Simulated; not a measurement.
### Question
SiNi$_{3}$ (Cu3Au type, Pm-3m) is relaxed with the unnamed program at the r²SCAN level (PAW). What lattice parameters of the conventional cell result?

### Answer
a = 3.466 Å.

### Question
Is it a metal or does it have a gap at this level?

### Answer
No gap at this level.

Measured, for comparison: a (Å) 3.510 [temperature not stated; as given in Metallic Nickel Silicides: Experiments and Theory for NiSi and First Principles Calculations for Other Phases, arXiv:1602.05840] against 3.466. The calculation is for a static lattice.

The cell was relaxed with r²SCAN under the symmetry of its start. No spin polarisation was allowed.

Potentials: the earlier of the program's two PAW sets. The files were generated under PBE; for other functionals the program regenerates the frozen cores, and for LDA and PBEsol the local potential too.
